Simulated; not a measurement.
**MgB$_{2}$: computed property card**

MgB2:
```xyz
3
Lattice="3.0716 0.0000 0.0000 -1.5358 2.6601 0.0000 0.0000 0.0000 3.5363" Properties=species:S:1:pos:R:3 pbc="T T T"
Mg     0.0000     0.0000     0.0000
B      0.0000     1.7734     1.7681
B      1.5358     0.8867     1.7681
```

Space group P6/mmm (No. 191); conventional cell a = 3.0716 Å, b = 3.0716 Å, c = 3.5363 Å, α = 90.00°, β = 90.00°, γ = 120.00°.

Method: PBE (plane waves, PAW). The cell and atoms are relaxed at this level. Other levels are named where they apply.

Cell and energy:

```json
{
  "volume_per_atom": "9.63 Å³",
  "density": "2.64 g/cm³",
  "Formation energy from the elements (no fitted shifts)": "-0.13 eV/atom"
}
```

Electronic structure:

```json
{
  "electronic_character": "metallic (no gap)",
  "Density of states at the Fermi level": "0.23 states/eV per atom (mean over ±0.08 eV)"
}
```

Mechanics:

```json
{
  "Bulk modulus (Birch–Murnaghan fit)": "143 GPa",
  "Pressure derivative B′": "3.5",
  "Elastic constants (relaxed ions, GPa)": "C11 = 426, C12 = 60.5, C13 = 32.0, C33 = 265, C44 = 69.8",
  "mechanical_stability": "stable (all eigenvalues of C positive)",
  "hill_bulk_and_shear_moduli": "147 and 119 GPa",
  "Young's modulus": "281 GPa",
  "Poisson's ratio": "0.18",
  "debye_temperature_from_the_elastic_constants": "1030 K"
}
```

Phonons:

```json
{
 "highest_zone_centre_frequency": "685 cm⁻¹",
 "zone_centre_stability": "no imaginary mode at Γ"
}
```

Charges:

```json
{
  "bader_charges": "Mg +1.63, B -0.82 e"
}
```

Measured values beside these (the calculation is for a static lattice, so differences also hold thermal and zero-point effects unless the basis says static lattice):

| quantity | measured | PBE | basis and source |
|---|---|---|---|
| ΔH_f (eV/atom) | -0.32 | -0.13 | room temperature; 298 K; as given in Amanda Wang, Ryan Kingsbury, Matthew McDermott et al., Scientific Reports (2021), doi:10.1038/s41598-021-94550-5 |

The cell was relaxed with PBE under the symmetry of its start. As this level gives no gap, shear constants depend on the k-mesh and smearing (Fermi–Dirac, 0.1 eV here). As this level gives no gap, phonon frequencies hold no LO–TO term and depend on the k-mesh and smearing (Fermi–Dirac, 0.1 eV here). On the denser mesh and wider smearing of the elastic run this cell carries a stress of 0.8 GPa. The references are the lowest solids computed at this level, not always the standard phases.

Potentials: the later of the program's two PAW sets.
